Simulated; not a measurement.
# CHBSi (triplet): one geometry, many settings

Aim: run CHBSi (triplet) at one geometry under a spread of methods and options, and see what each costs and gives.

Program: an electronic-structure code, Gaussian basis. Level of theory: the settings change from run to run. These are calculated values, not measurements.

16 further runs of the same task are left out: 8 that didn't finish, 8 set aside as unsound or not needed.

## 1. The system

The geometry is a PBE0/def2-TZVP stationary point (not a proven minimum) of the parent state, kept for this charge and spin.

4 atoms, charge 0, spin multiplicity 3.

Atoms are counted from 1 here; the program's logs count them from 0.

Bond lengths: B1–Si2 1.815 Å, B1–C3 1.407 Å, Si2–C3 1.732 Å, Si2–H4 1.493 Å. Angles: Si2–B1–C3 63.6°, B1–Si2–C3 46.7°, B1–Si2–H4 165.7°, C3–Si2–H4 147.6°, B1–C3–Si2 69.8°.

## 2. HF/6-31G

in.yaml

```yaml
crystal:
  periodic: [false, false, false]
  atoms:
    - {symbol: B, position_ang: [0.000000, 0.715616, 0.992391]}
    - {symbol: Si, position_ang: [0.000000, 0.025459, -0.685824]}
    - {symbol: C, position_ang: [0.000000, -0.688224, 0.892036]}
    - {symbol: H, position_ang: [0.000000, -0.184056, -2.163841]}
basis:
  gaussian: {orbitals: 6-31G}
magnetization: {spin_polarized: false, initial_magnetization: 2}
hamiltonian: {xc: hf}
scf: {lower_state_search: full}
output: {orbitals: {seedname: orbitals}}
```

Launch:

```console
$ dft run in.yaml --threads 1 --pin off --events-out ev --progress --plain --max-ram 2393MiB
```

The log of the run:

```text
Functional definition: HF
  name "HF"
  cite "Fock, Z. Phys. 61, 126 (1930) doi:10.1007/BF01340294"
  parent pbe
  exchange = exact_x
  correlation = 0
425 factors; integrals over basis functions are off by at most 1.7e-4 eV
mean field evaluation 1: about -9568.4900 eV, gradient 1.9e1 eV
mean field evaluation 2: about -9568.6122 eV, gradient 1.9e1 eV
mean field evaluation 4: about -9570.8454 eV, gradient 3.7e0 eV
mean field evaluation 8: about -9571.1375 eV, gradient 8.9e-1 eV
mean field evaluation 16: about -9471.2038 eV, gradient 1.8e2 eV
mean field evaluation 32: about -9471.2038 eV, gradient 1.8e2 eV
mean field evaluation 64: about -9568.0303 eV, gradient 4.4e0 eV
mean field evaluation 96: about -9568.1604 eV, gradient 1.6e0 eV
mean field evaluation 128: about -9568.1851 eV, gradient 1.3e0 eV
mean field evaluation 160: about -9568.4844 eV, gradient 1.4e-1 eV
mean field -9571.16036819 eV, -351.7336559656 hartree, gradient 1.7e-5 eV, S^2 2.000000; 8 other end points of the search recorded, 0 dependent functions left out
reference -9571.16036819 eV, -351.7336559656 hartree; 14, 12 occupied and 19, 21 virtual orbitals, 425 factors
Total energy: -9571.16036819 eV, -351.7336559656 hartree
```

Run time: 0.45 s. Hardware: 1 thread of Intel Xeon 6975P-C, shared host.

## 3. MP2 on UHF/def2-SVP

in.yaml

```yaml
crystal:
  periodic: [false, false, false]
  atoms:
    - {symbol: B, position_ang: [0.000000, 0.715616, 0.992391]}
    - {symbol: Si, position_ang: [0.000000, 0.025459, -0.685824]}
    - {symbol: C, position_ang: [0.000000, -0.688224, 0.892036]}
    - {symbol: H, position_ang: [0.000000, -0.184056, -2.163841]}
basis:
  gaussian: {orbitals: def2-SVP}
magnetization: {spin_polarized: true, initial_magnetization: 2}
correlation: {method: mp2, electrons: outside_noble_gas}
output: {forces: true}
```

Same command.

The log of the run (excerpt; [...] marks lines left out):

```text
Functional definition: HF
  name "HF"
  cite "Fock, Z. Phys. 61, 126 (1930) doi:10.1007/BF01340294"
  parent pbe
[...]
507 factors; integrals over basis functions are off by at most 1.0e-3 eV
[...]
mean field -9569.96472528 eV, -351.6897168991 hartree, gradient 3.2e-6 eV, S^2 2.050716; 3 other end points of the search recorded, 0 dependent functions left out
7 core orbitals not correlated: weight in the atoms' cores, before any rotation towards them, 1.000 or more for the frozen orbitals, at most 0.000 for the correlated occupied ones
reference -9569.96472528 eV, -351.6897168991 hartree; 7, 5 occupied and 37, 39 virtual orbitals, 507 factors
second order -6.90837905 eV of doubles, -0.00000000 eV of singles
[...]
Total energy: -9576.87310434 eV, -351.9435951467 hartree
Atom 0 at     0.000000     0.715616     0.992391 Å, force    -0.000000     3.984606     3.161135 eV/Å
Atom 1 at     0.000000     0.025459    -0.685824 Å, force     0.000000    -0.698618    -3.381064 eV/Å
Atom 2 at     0.000000    -0.688224     0.892036 Å, force    -0.000000    -3.054223    -0.148448 eV/Å
Atom 3 at     0.000000    -0.184056    -2.163841 Å, force     0.000000    -0.231765     0.368376 eV/Å
Dipole moment:     0.000000     0.040614    -0.614198 e Å
```

It took 0.66 s on 1 thread of Intel Xeon 6975P-C, shared host.

From the report: ⟨S²⟩ of the determinant 2.051 (pure triplet: 2.00).

## 4. HF/cc-pVDZ

in.yaml: that of step 3 with these lines changed.

```diff
@@ -8,5 +8,5 @@
 basis:
-  gaussian: {orbitals: def2-SVP}
-magnetization: {spin_polarized: true, initial_magnetization: 2}
-correlation: {method: mp2, electrons: outside_noble_gas}
-output: {forces: true}
+  gaussian: {orbitals: cc-pVDZ, fitting: {mean_field: def2-universal-jkfit}}
+magnetization: {spin_polarized: false, initial_magnetization: 2}
+hamiltonian: {xc: hf}
+output: {orbitals: {seedname: orbitals}}
```

Same command.

The log of the run:

```text
Functional definition: HF
  name "HF"
  cite "Fock, Z. Phys. 61, 126 (1930) doi:10.1007/BF01340294"
  parent pbe
  exchange = exact_x
  correlation = 0
296 factors; integrals over basis functions are off by at most 3.2e-1 eV
mean field evaluation 1: about -9571.0080 eV, gradient 2.2e1 eV
mean field evaluation 2: about -9571.8433 eV, gradient 1.9e1 eV
mean field evaluation 4: about -9573.5980 eV, gradient 1.9e0 eV
mean field evaluation 8: about -9573.7065 eV, gradient 1.5e-2 eV
mean field evaluation 16: about -9570.7245 eV, gradient 4.3e0 eV
mean field evaluation 32: about -9571.4642 eV, gradient 2.1e-1 eV
mean field -9573.70653090 eV, -351.8272257191 hartree, gradient 3.3e-5 eV, S^2 2.000000; 2 other end points of the search recorded, 0 dependent functions left out
reference -9573.70653090 eV, -351.8272257191 hartree; 14, 12 occupied and 37, 39 virtual orbitals, 296 factors
Total energy: -9573.70653090 eV, -351.8272257191 hartree
```

It took 0.36 s on 1 thread of Intel Xeon 6975P-C, shared host.

## 5. CCSD on UHF/cc-pVDZ

in.yaml

```yaml
crystal:
  periodic: [false, false, false]
  atoms:
    - {symbol: B, position_ang: [0.000000, 0.715616, 0.992391]}
    - {symbol: Si, position_ang: [0.000000, 0.025459, -0.685824]}
    - {symbol: C, position_ang: [0.000000, -0.688224, 0.892036]}
    - {symbol: H, position_ang: [0.000000, -0.184056, -2.163841]}
basis:
  gaussian: {orbitals: cc-pVDZ, point_charges: [{charge: 1.00, position_ang: [2.832, 0.501, -0.269]}]}
magnetization: {spin_polarized: true, initial_magnetization: 2}
correlation: {method: ccsd, electrons: valence}
scf: {lower_state_search: off}
```

Launched as before.

The log of the run (excerpt; [...] marks lines left out):

```text
Functional definition: HF
  name "HF"
  cite "Fock, Z. Phys. 61, 126 (1930) doi:10.1007/BF01340294"
  parent pbe
[...]
493 factors; integrals over basis functions are off by at most 9.4e-4 eV
[...]
mean field -9574.28394685 eV, -351.8484453641 hartree, gradient 2.1e-6 eV, S^2 2.053902; 0 other end points of the search recorded, 0 dependent functions left out
7 core orbitals not correlated: weight in the atoms' cores, before any rotation towards them, 1.000 or more for the frozen orbitals, at most 0.000 for the correlated occupied ones
reference -9574.28394685 eV, -351.8484453641 hartree; 7, 5 occupied and 37, 39 virtual orbitals, 493 factors
second order -6.79803356 eV of doubles, -0.00000000 eV of singles
cycle   1  -7.17999750 eV  change   -3.8e-1 eV  update   9.7e-2
[...]
cycle  16  -7.63223807 eV  change   -5.6e-7 eV  update   7.9e-6
Total energy: -9581.91618492 eV, -352.1289249397 hartree
Checks for a lower state left out: stability, starts, cluster_reference, orbital_swaps, neighbouring_geometries, increment
```

Run time: 0.93 s. Hardware: 1 thread of Intel Xeon 6975P-C, shared host.

From the report: ⟨S²⟩ of the determinant 2.054 (pure triplet: 2.00); correlation -7.6322 eV; T1 0.034; largest double amplitude 0.05.

## 6. HF/cc-pVDZ

in.yaml: that of step 5 with these lines changed.

```diff
@@ -8,5 +8,5 @@
 basis:
-  gaussian: {orbitals: cc-pVDZ, point_charges: [{charge: 1.00, position_ang: [2.832, 0.501, -0.269]}]}
+  gaussian: {orbitals: cc-pVDZ}
 magnetization: {spin_polarized: true, initial_magnetization: 2}
-correlation: {method: ccsd, electrons: valence}
-scf: {lower_state_search: off}
+hamiltonian: {xc: hf, pseudopotentials: {relativity: scalar}}
+output: {orbitals: {seedname: orbitals}}
```

The command is unchanged.

The log of the run:

```text
Functional definition: HF
  name "HF"
  cite "Fock, Z. Phys. 61, 126 (1930) doi:10.1007/BF01340294"
  parent pbe
  exchange = exact_x
  correlation = 0
493 factors; integrals over basis functions are off by at most 9.4e-4 eV
mean field evaluation 1: about -9586.3333 eV, gradient 1.8e1 eV
mean field evaluation 2: about -9586.3384 eV, gradient 1.8e1 eV
mean field evaluation 4: about -9588.9240 eV, gradient 3.4e0 eV
mean field evaluation 8: about -9589.2606 eV, gradient 2.3e-1 eV
mean field evaluation 16: about -9579.7047 eV, gradient 1.9e1 eV
mean field evaluation 32: about -9582.9785 eV, gradient 1.1e1 eV
mean field evaluation 64: about -9585.9295 eV, gradient 5.9e0 eV
mean field -9589.26514734 eV, -352.3989943275 hartree, gradient 1.9e-5 eV, S^2 2.049193; 1 other end points of the search recorded, 0 dependent functions left out
reference -9589.26514734 eV, -352.3989943275 hartree; 14, 12 occupied and 37, 39 virtual orbitals, 493 factors
Total energy: -9589.26514734 eV, -352.3989943275 hartree
Relativity: scalar
```

Wall time 0.6 s (1 thread of Intel Xeon 6975P-C, shared host).

From the report: ⟨S²⟩ of the determinant 2.049 (pure triplet: 2.00).

## 7. CCSD on UHF/cc-pVDZ

in.yaml: that of step 6 with these lines changed.

```diff
@@ -10,3 +10,2 @@
 magnetization: {spin_polarized: true, initial_magnetization: 2}
-hamiltonian: {xc: hf, pseudopotentials: {relativity: scalar}}
-output: {orbitals: {seedname: orbitals}}
+correlation: {method: ccsd, electrons: valence}
```

The command is unchanged.

The log of the run (excerpt; [...] marks lines left out):

```text
Functional definition: HF
  name "HF"
  cite "Fock, Z. Phys. 61, 126 (1930) doi:10.1007/BF01340294"
  parent pbe
[...]
493 factors; integrals over basis functions are off by at most 9.4e-4 eV
[...]
mean field -9573.94196303 eV, -351.8358776904 hartree, gradient 2.6e-6 eV, S^2 2.049266; 6 other end points of the search recorded, 0 dependent functions left out
determinant -9573.94196303 eV, -351.8358776904 hartree, with singles and doubles -9581.62321811 eV, -352.1181586082 hartree
determinant -9572.09581231 eV, -351.7680329028 hartree, with singles and doubles -9580.02446192 eV, -352.0594054018 hartree
determinant -9571.57669881 eV, -351.7489558337 hartree, with singles and doubles -9579.04644040 eV, -352.0234637739 hartree
determinant -9570.73148369 eV, -351.7178947510 hartree, with singles and doubles -9578.56112468 eV, -352.0056287502 hartree
7 core orbitals not correlated: weight in the atoms' cores, before any rotation towards them, 1.000 or more for the frozen orbitals, at most 0.000 for the correlated occupied ones
reference -9573.94196303 eV, -351.8358776904 hartree; 7, 5 occupied and 37, 39 virtual orbitals, 493 factors
second order -6.87955766 eV of doubles, -0.00000000 eV of singles
cycle   1  -7.68136923 eV  change   -1.1e-4 eV  update   2.7e-3
[...]
cycle   9  -7.68412963 eV  change    4.6e-6 eV  update   6.3e-6
Total energy: -9581.62609266 eV, -352.1182642458 hartree
```

Run time: 2.4 s. Hardware: 1 thread of Intel Xeon 6975P-C, shared host.

From the report: ⟨S²⟩ of the determinant 2.049 (pure triplet: 2.00); correlation -7.6841 eV; T1 0.033; largest double amplitude 0.06.

## 8. HF/cc-pVDZ

in.yaml: that of step 7 with these lines changed.

```diff
@@ -9,3 +9,4 @@
   gaussian: {orbitals: cc-pVDZ}
-magnetization: {spin_polarized: true, initial_magnetization: 2}
-correlation: {method: ccsd, electrons: valence}
+magnetization: {spin_polarized: false, initial_magnetization: 2}
+hamiltonian: {xc: hf}
+output: {orbitals: {seedname: orbitals}}
```

The command is unchanged.

The log of the run:

```text
Functional definition: HF
  name "HF"
  cite "Fock, Z. Phys. 61, 126 (1930) doi:10.1007/BF01340294"
  parent pbe
  exchange = exact_x
  correlation = 0
493 factors; integrals over basis functions are off by at most 9.4e-4 eV
mean field evaluation 1: about -9571.0034 eV, gradient 2.2e1 eV
mean field evaluation 2: about -9571.0085 eV, gradient 2.2e1 eV
mean field evaluation 4: about -9573.3814 eV, gradient 4.3e0 eV
mean field evaluation 8: about -9573.7044 eV, gradient 3.0e-1 eV
mean field evaluation 16: about -9569.5969 eV, gradient 8.0e0 eV
mean field evaluation 32: about -9571.4682 eV, gradient 2.2e-2 eV
mean field -9573.70699474 eV, -351.8272427650 hartree, gradient 3.7e-5 eV, S^2 2.000000; 1 other end points of the search recorded, 0 dependent functions left out
reference -9573.70699474 eV, -351.8272427650 hartree; 14, 12 occupied and 37, 39 virtual orbitals, 493 factors
Total energy: -9573.70699474 eV, -351.8272427650 hartree
```

Run time: 0.42 s. Hardware: 1 thread of Intel Xeon 6975P-C, shared host.

## 9. CCSDT on UHF/STO-3G

in.yaml: that of step 8 with these lines changed.

```diff
@@ -8,5 +8,4 @@
 basis:
-  gaussian: {orbitals: cc-pVDZ}
-magnetization: {spin_polarized: false, initial_magnetization: 2}
-hamiltonian: {xc: hf}
-output: {orbitals: {seedname: orbitals}}
+  gaussian: {orbitals: STO-3G}
+magnetization: {spin_polarized: true, initial_magnetization: 2}
+correlation: {method: ccsdt, electrons: outside_noble_gas}
```

Launched as before.

The log of the run (excerpt; [...] marks lines left out):

```text
Functional definition: HF
  name "HF"
  cite "Fock, Z. Phys. 61, 126 (1930) doi:10.1007/BF01340294"
  parent pbe
[...]
364 factors; integrals over basis functions are off by at most 4.0e-8 eV
[...]
mean field -9460.60637733 eV, -347.6708717377 hartree, gradient 2.0e-6 eV, S^2 2.078686; 4 other end points of the search recorded, 0 dependent functions left out
determinant -9460.60637733 eV, -347.6708717377 hartree, with singles and doubles -9465.01212435 eV, -347.8327799544 hartree
determinant -9457.96155088 eV, -347.5736761584 hartree, with singles and doubles -9462.67322094 eV, -347.7468268392 hartree
determinant -9457.22932333 eV, -347.5467672920 hartree, with singles and doubles -9460.96429064 eV, -347.6840248090 hartree
7 core orbitals not correlated: weight in the atoms' cores, before any rotation towards them, 0.999 or more for the frozen orbitals, at most 0.000 for the correlated occupied ones
reference -9460.60637733 eV, -347.6708717377 hartree; 7, 5 occupied and 6, 8 virtual orbitals, 364 factors
second order -3.61177791 eV of doubles, -0.00000000 eV of singles
cycle   1  -3.99482800 eV  change   -3.8e-1 eV  update   9.6e-2
[...]
cycle  19  -4.64517075 eV  change   -4.6e-7 eV  update   8.5e-7
Total energy: -9465.25154808 eV, -347.8415786140 hartree
```

Run time: 1 s. Hardware: 1 thread of Intel Xeon 6975P-C, shared host.

From the report: ⟨S²⟩ of the determinant 2.079 (pure triplet: 2.00); correlation -4.6452 eV; T1 0.030; largest double amplitude 0.12.

## 10. CCSDT(Q) on ROHF/STO-3G

in.yaml: that of step 9 with these lines changed.

```diff
@@ -9,3 +9,3 @@
   gaussian: {orbitals: STO-3G}
-magnetization: {spin_polarized: true, initial_magnetization: 2}
-correlation: {method: ccsdt, electrons: outside_noble_gas}
+magnetization: {spin_polarized: false, initial_magnetization: 2}
+correlation: {method: ccsdt_q, electrons: outside_noble_gas}
```

Launched as before.

The log of the run (excerpt; [...] marks lines left out):

```text
Functional definition: HF
  name "HF"
  cite "Fock, Z. Phys. 61, 126 (1930) doi:10.1007/BF01340294"
  parent pbe
[...]
364 factors; integrals over basis functions are off by at most 4.0e-8 eV
[...]
mean field -9460.45499055 eV, -347.6653083761 hartree, gradient 2.4e-6 eV, S^2 2.000000; 2 other end points of the search recorded, 0 dependent functions left out
[...]
determinant -9460.45499055 eV, -347.6653083761 hartree, with singles and doubles -9465.00125756 eV, -347.8323806071 hartree
determinant -9457.20218280 eV, -347.5457698962 hartree, with singles and doubles -9462.60290884 eV, -347.7442429171 hartree
determinant -9457.18137713 eV, -347.5450053017 hartree, with singles and doubles -9460.96103126 eV, -347.6839050289 hartree
7 core orbitals not correlated: weight in the atoms' cores, before any rotation towards them, 0.999 or more for the frozen orbitals, at most 0.000 for the correlated occupied ones
reference -9460.45499055 eV, -347.6653083761 hartree; 7, 5 occupied and 6, 8 virtual orbitals, 364 factors
second order -3.77785841 eV of doubles, -0.06154769 eV of singles
cycle   1  -4.17371236 eV  change   -3.3e-1 eV  update   9.5e-2
[...]
cycle  19  -4.79562469 eV  change    8.9e-7 eV  update   8.6e-7
perturbative correction -0.02076999 eV, -0.0007632829 hartree
Total energy: -9465.27138523 eV, -347.8423076159 hartree
```

Run time: 2.4 s. Hardware: 1 thread of Intel Xeon 6975P-C, shared host.

From the report: correlation -4.8164 eV; T1 0.026; largest double amplitude 0.12.

## 11. All runs side by side

Where basis and cores are those of an earlier UCCSDT(Q)/cc-pVDZ run (-9582.1552 eV), and the state is the same kind, the miss against it is given.

```csv
level,correlated,functions,energy (eV),from UCCSDT(Q) (meV),time
HF/6-31G,,33,-9571.1604,,0.45 s
MP2 on UHF/def2-SVP,outside noble gas,51,-9576.8731,,0.66 s
HF/cc-pVDZ,,51,-9573.7065,8448.6,0.36 s
CCSD on UHF/cc-pVDZ (beside a point charge),valence,51,-9581.9162,,0.93 s
HF/cc-pVDZ (relativity set),,51,-9589.2651,,0.6 s
CCSD on UHF/cc-pVDZ,valence,51,-9581.6261,529.1,2.4 s
HF/cc-pVDZ,,51,-9573.7070,8448.2,0.42 s
CCSDT on UHF/STO-3G,outside noble gas,20,-9465.2515,,1 s
CCSDT(Q) on ROHF/STO-3G,outside noble gas,20,-9465.2714,,2.4 s
```

## 12. Summary of results

```
quantity                           value
    runs                               9
quickest              HF/cc-pVDZ, 0.36 s
 slowest  CCSDT(Q) on ROHF/STO-3G, 2.4 s
```

Total energies in different bases, with other cores or another treatment of relativity can't be set against each other. CCSDT(Q) on ROHF/STO-3G took 7 times as long as HF/cc-pVDZ; the jobs differ in more than the method. Hartree-Fock, CASSCF and CASCI lack dynamic correlation by design.
